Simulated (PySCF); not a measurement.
# SVWN5/STO-3G run of NClO (nitrosyl chloride)

Aim: the energy change on altering one bond length of NClO (nitrosyl chloride) at SVWN5/STO-3G, from 2 runs. The job is set up through a Python script.

The results are computed with PySCF 2.14.0.

20 further runs of the same task are left out: 11 that didn't finish, 9 set aside as unsound or not needed.

### 1 The molecule

NClO has 3 atoms, charge 0, and is taken as a singlet. As SMILES, `O=NCl`. The coordinates come from a GFN2-xTB relaxation.

Bond lengths: O1–N2 1.163 Å, N2–Cl3 1.793 Å. Angles: O1–N2–Cl3 115.6°.

### 2 A single-point energy at SVWN5/STO-3G

Contents of input.py:

```python
from pyscf import gto, dft

mol = gto.M(
    atom='''
O      1.881128    -0.616126     0.968768
N      0.011074    -1.041976    -0.105957
Cl    -1.892202     1.658121    -0.862811
''',
    basis='sto-3g',
    max_memory=1860,
    spin=0,
    verbose=4,
    unit='bohr',
)

mf = dft.RKS(mol, xc='svwn')
mf.grids.level = 5
mf.conv_tol = 1e-10
mf.kernel()
if not mf.converged:
    mf = mf.newton().run(mf.mo_coeff, mf.mo_occ)

etot = mf.e_tot
print('E = %.10f Eh' % etot)
```

Run with:

```
$ OMP_NUM_THREADS=1 python input.py
```

The program printed:

```text
PySCF version 2.14.0

[INPUT] num. atoms = 3
[INPUT] num. electrons = 32
[INPUT] charge = 0
[INPUT] spin (= nelec alpha-beta = 2S) = 0
[INPUT] symmetry False subgroup None
[INPUT] Mole.unit = bohr
[INPUT] Symbol           X                Y                Z      unit          X                Y                Z       unit  Magmom
[INPUT]  1 O      0.995450068424  -0.326039838255   0.512649948269 AA    1.881128000000  -0.616126000000   0.968768000000 Bohr   0.0
[INPUT]  2 N      0.005860108434  -0.551389953526  -0.056070029737 AA    0.011074000000  -1.041976000000  -0.105957000000 Bohr   0.0
[INPUT]  3 Cl    -1.001310176857   0.877439846148  -0.456579918531 AA   -1.892202000000   1.658121000000  -0.862811000000 Bohr   0.0

nuclear repulsion = 89.0885651644245
number of shells = 11
number of NR pGTOs = 57
number of NR cGTOs = 19
basis = sto-3g
ecp = {}

******** <class 'pyscf.dft.rks.RKS'> ********
method = RKS
initial guess = minao
damping factor = 0
level_shift factor = 0
DIIS = <class 'pyscf.scf.diis.CDIIS'>
diis_start_cycle = 1
diis_space = 8
diis_damp = 0
SCF conv_tol = 1e-10
SCF conv_tol_grad = None
SCF max_cycles = 50
direct_scf = True
direct_scf_tol = 1e-13
XC library pyscf.dft.libxc version 7.0.0
    S. Lehtola, C. Steigemann, M. J.T. Oliveira, and M. A.L. Marques.,  SoftwareX 7, 1–5 (2018)
XC functionals = svwn
    P. A. M. Dirac.,  Math. Proc. Cambridge Philos. Soc. 26, 376 (1930)
    F. Bloch.,  Z. Phys. 57, 545 (1929)
    S. H. Vosko, L. Wilk, and M. Nusair.,  Can. J. Phys. 58, 1200 (1980)
radial grids:
    Treutler-Ahlrichs [JCP 102, 346 (1995); DOI:10.1063/1.469408] (M4) radial grids

becke partition: Becke, JCP 88, 2547 (1988); DOI:10.1063/1.454033
pruning grids: <function nwchem_prune>
grids dens level: 5
symmetrized grids: False
atomic radii adjust function: <function treutler_atomic_radii_adjust>
small_rho_cutoff = 0
Set gradient conv threshold to 1e-05
Initial guess from minao.
tot grids = 128144
init E= -580.989070825773
  HOMO = -0.248919621017279  LUMO = -0.0931411667741065  gap/eV = 4.23895
cycle= 1 E= -580.723211713968  delta_E= 0.266  |g|= 0.512  |ddm|= 2.82
  HOMO = -0.143837970670736  LUMO = -0.125470632013805  gap/eV = 0.49980
cycle= 2 E= -579.560166134797  delta_E= 1.16  |g|= 1.71  |ddm|= 3.19
  HOMO = -0.146255724337461  LUMO = -0.0406220421749983  gap/eV = 2.87444
cycle= 3 E= -580.44281555979  delta_E= -0.883  |g|= 1.22  |ddm|= 3.25
  HOMO = -0.163162872189672  LUMO = -0.0865710027710798  gap/eV = 2.08417
cycle= 4 E= -580.813750659268  delta_E= -0.371  |g|= 0.145  |ddm|= 1.62
  HOMO = -0.163122873920076  LUMO = -0.0821687979104908  gap/eV = 2.20287
cycle= 5 E= -580.823241885461  delta_E= -0.00949  |g|= 0.0201  |ddm|= 0.287
  HOMO = -0.162624700121685  LUMO = -0.0802929924531629  gap/eV = 2.24036
cycle= 6 E= -580.82337310134  delta_E= -0.000131  |g|= 0.00274  |ddm|= 0.0278
  HOMO = -0.162574667617795  LUMO = -0.0800418301309296  gap/eV = 2.24583
cycle= 7 E= -580.823375782552  delta_E= -2.68e-06  |g|= 0.000209  |ddm|= 0.00494
  HOMO = -0.162567816691901  LUMO = -0.0800265052295107  gap/eV = 2.24606
cycle= 8 E= -580.823375806502  delta_E= -2.39e-08  |g|= 7.02e-05  |ddm|= 0.000807
  HOMO = -0.162565841586562  LUMO = -0.0800206241402174  gap/eV = 2.24617
cycle= 9 E= -580.823375809167  delta_E= -2.66e-09  |g|= 7.08e-07  |ddm|= 0.000162
  HOMO = -0.162565847177679  LUMO = -0.0800206408707216  gap/eV = 2.24617
cycle= 10 E= -580.823375809167  delta_E= -2.27e-13  |g|= 1.83e-07  |ddm|= 1.24e-06
  HOMO = -0.162565866391599  LUMO = -0.0800207041381154  gap/eV = 2.24617
Extra cycle  E= -580.823375809167  delta_E=    0  |g|= 4.43e-07  |ddm|= 1.17e-06
converged SCF energy = -580.823375809167
E = -580.8233758092 Eh
```

Wall time 2 s (1 thread of Intel Xeon Platinum 8259CL at 2.50GHz (Skylake/Cascade Lake), shared host); peak memory 0.14 GiB.

### 3 The distorted shape

Contents of calc.py:

```python
from pyscf import gto, dft

system = gto.M(
    atom='''
O        1.499018      -1.040431       0.712898
N        0.509428      -1.265781       0.144178
Cl      -1.001310       0.877440      -0.456580
''',
    max_memory=1860,
    basis='sto-3g',
    spin=0,
    charge=0,
    verbose=3,
)

calc0 = dft.RKS(system)
calc0.xc = 'svwn'
calc0.grids.level = 5
calc0.conv_tol = 1e-10
calc0.kernel()
if not calc0.converged:
    calc0 = calc0.newton().run(calc0.mo_coeff, calc0.mo_occ)

e_tot = calc0.e_tot
print('E = %.10f Eh' % e_tot)
```

Run with:

```
$ OMP_NUM_THREADS=1 python calc.py
```

The program printed:

```text
SCF not converged.
SCF energy = -576.892529139543
converged SCF energy = -580.782760891406
E = -580.7827608914 Eh
```

Run time: 22 s. Hardware: 1 thread of Intel Xeon Platinum 8259CL at 2.50GHz (Skylake/Cascade Lake), shared host; peak memory 0.15 GiB.

### 4 What came out

Level: SVWN5/STO-3G.

| quantity | value |
| --- | --- |
| first shape: total energy | -580.82338 Eh |
| first shape: dipole moment | 1.34 D |
| first shape: HOMO energy | -4.42 eV |
| first shape: LUMO energy | -2.18 eV |
| first shape: HOMO–LUMO gap | 2.25 eV |
| distorted shape: total energy | -580.78276 Eh |
| distorted shape: dipole moment | 3.96 D |
| distorted shape: HOMO energy | -3.83 eV |
| distorted shape: LUMO energy | -3.65 eV |
| distorted shape: HOMO–LUMO gap | 0.18 eV |
| energy change with the N2–Cl3 bond stretched from 1.793 to 2.690 Å | 1.105 eV |

What this shows: One bond (distorted shape) is far stretched, which a spin-restricted single reference describes badly; a broken-symmetry solution may lie lower. With the N2–Cl3 bond stretched from 1.793 to 2.690 Å the energy rises by 1.11 eV (25 kcal/mol). The first shape isn't relaxed at this level, so the change isn't measured from a minimum. A restricted reference can't describe the breaking bond well at this length. The minimal basis adds a large error of its own.
